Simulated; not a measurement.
# PH (triplet): inputs that go wrong at distance P1–H2 = 1.428 Å

3 inputs are run for PH (triplet) as typed; the log has to tell whether the result can be used and what must change.

The runs use an electronic-structure code, Gaussian basis; the settings change from run to run.

19 further runs of the same task are left out: 1 for a known fault of the program, 16 that didn't finish, 2 set aside as unsound or not needed.

## (1) The geometry

The geometry derives from a PBE0/def2-TZVP stationary point (not a proven minimum). One bond is set to the value named and the two fragments are kept rigid.

2 atoms, charge 0, spin multiplicity 3.

Atoms are counted from 1 here; the program's logs count them from 0.

Bond lengths: P1–H2 1.428 Å.

Coordinates:

```xyz
2
charge 0, multiplicity 3
P     0.0000    0.0000    0.0000
H     0.0000    0.0000    1.4282
```

## (2) Try 1

in.yaml

```yaml
crystal:
  periodic: [false, false, false]
  atoms:
    - {symbol: P, position_ang: [0.000000, 0.000000, 0.000000]}
    - {symbol: H, position_ang: [0.000000, 0.000000, 1.428200]}
basis:
  gaussian: {orbitals: cc-pVTZ, point_charges: [{charge: 0.50, position_ang: [2.660, -0.232, -0.945]}]}
magnetization: {spin_polarized: false, initial_magnetization: 2}
correlation: {active_space: {window: {electrons: 40, orbitals: 30}}}
```

Command:

```sh
> dft run in.yaml --threads 1 --pin off --events-out ev --progress --plain --max-ram 2393MiB
```

What it wrote:

```text
Functional definition: HF
  name "HF"
  cite "Fock, Z. Phys. 61, 126 (1930) doi:10.1007/BF01340294"
  parent pbe
  exchange = exact_x
  correlation = 0
270 factors; integrals over basis functions are off by at most 1.1e-3 eV
mean field evaluation 1: about -9286.8162 eV, gradient 6.5e0 eV
mean field evaluation 2: about -9286.8165 eV, gradient 6.5e0 eV
mean field evaluation 4: about -9287.1294 eV, gradient 6.5e-1 eV
mean field evaluation 8: about -9287.1331 eV, gradient 2.5e-3 eV
mean field -9287.13309287 eV, -341.2958461182 hartree, gradient 1.7e-6 eV, S^2 2.000000; 0 other end points of the search recorded, 0 dependent functions left out
reference -9287.13309287 eV, -341.2958461182 hartree; 9, 7 occupied and 39, 41 virtual orbitals, 270 factors
Error: 40 electrons in 30 orbitals form no window around the highest filled level of the reference
```

Wall time 0.4 s (1 thread of Intel Xeon at 2.50GHz, shared host).

**Diagnosis.** The run stopped with an error. The active window can't be built from these electrons and orbitals. To mend it, choose counts that fit the spin, the electrons and the basis.

## (3) Try 2

in.yaml

```yaml
crystal:
  periodic: [false, false, false]
  atoms:
    - {symbol: P, position_ang: [0.000000, 0.000000, 0.000000]}
    - {symbol: H, position_ang: [0.000000, 0.000000, 1.428200]}
basis:
  gaussian: {orbitals: cc-pVTZ-DK, fitting: {mean_field: def2-universal-jkfit}}
magnetization: {spin_polarized: true, initial_magnetization: 2}
hamiltonian: {xc: hf}
accuracy: high
scf: {lower_state_search: light}
nroots: 3
output: {orbitals: {seedname: orbitals}}
```

Launched as before.

What it wrote:

```text
Error: YAML parse error: error: line 12 column 1: unknown field `nroots`, expected one of crystal, accuracy, basis, kpoints, hamiltonian, magnetization, projection, total_charge, correlation, batch, efield, external_charges, scf, relax, neb, saddle, md, ramp, phonons, dielectric, real_time, elastic, magnetic_configurations, gw, evaluate, workflow, output, checkpoint, execution
  --> <input>:12:1
   |
10 | accuracy: high
11 | scf: {lower_state_search: light}
12 | nroots: 3
   | ^ unknown field `nroots`, expected one of crystal, accuracy, basis, kpoints, hamiltonian, magnetization, projection, total_charge, correlation, batch, efield, external_charges, scf, relax, neb, saddle, md, ramp, phonons, dielectric, real_time, elastic, magnetic_configurations, gw, evaluate, workflow, output, checkpoint, execution
13 | output: {orbitals: {seedname: orbitals}}
   |
```

It took 0.03 s on 1 thread of Intel Xeon at 2.50GHz, shared host.

**Diagnosis.** The run was refused. The input holds a key that the program doesn't read here. Fix: remove it or spell it as the reference does.

## (4) Try 3

in.yaml

```yaml
crystal:
  periodic: [false, false, false]
  atoms:
    - {symbol: P, position_ang: [0.000000, 0.000000, 0.000000]}
    - {symbol: H, position_ang: [0.000000, 0.000000, 1.428200]}
basis:
  gaussian: {orbitals: def2-TZVPP}
magnetization: {spin_polarized: false, initial_magnetization: 2}
correlation: {method: fci, electrons: all}
```

The command is unchanged.

What it wrote:

```text
Functional definition: HF
  name "HF"
  cite "Fock, Z. Phys. 61, 126 (1930) doi:10.1007/BF01340294"
  parent pbe
  exchange = exact_x
  correlation = 0
608 factors; integrals over basis functions are off by at most 1.5e-7 eV
mean field evaluation 1: about -9286.5279 eV, gradient 6.3e0 eV
mean field evaluation 2: about -9286.5281 eV, gradient 6.3e0 eV
mean field evaluation 4: about -9286.8353 eV, gradient 6.8e-1 eV
mean field evaluation 8: about -9286.8375 eV, gradient 3.0e-4 eV
mean field -9286.83749385 eV, -341.2849830544 hartree, gradient 1.5e-6 eV, S^2 2.000000; 0 other end points of the search recorded, 0 dependent functions left out
mean field evaluation 16: about -9287.0341 eV, gradient 2.8e-1 eV
reference -9286.83749385 eV, -341.2849830544 hartree; 9, 7 occupied and 47, 49 virtual orbitals, 608 factors
Error: with its determinants' occupation strings, the run needs 46.64 GiB of memory, and 2.33 GiB are given
refused for memory
```

Wall time 1.2 s (1 thread of Intel Xeon at 2.50GHz, shared host).

**Diagnosis.** The run was refused for memory. The method is too large for the memory allowed. To mend it, freeze cores, shrink the basis or take a lower level.

## (5) Summary

```
try                  level                ended                                                               cause    time
  1  CASSCF(40,30)/cc-pVTZ  stopped by an error  the active window can't be built from these electrons and orbitals   0.4 s
  2          HF/cc-pVTZ-DK              refused            the input holds a key that the program doesn't read here  0.03 s
  3         FCI/def2-TZVPP        out of memory                      the method is too large for the memory allowed   1.2 s
```

1 stopped by an error, 1 refused, 1 out of memory.
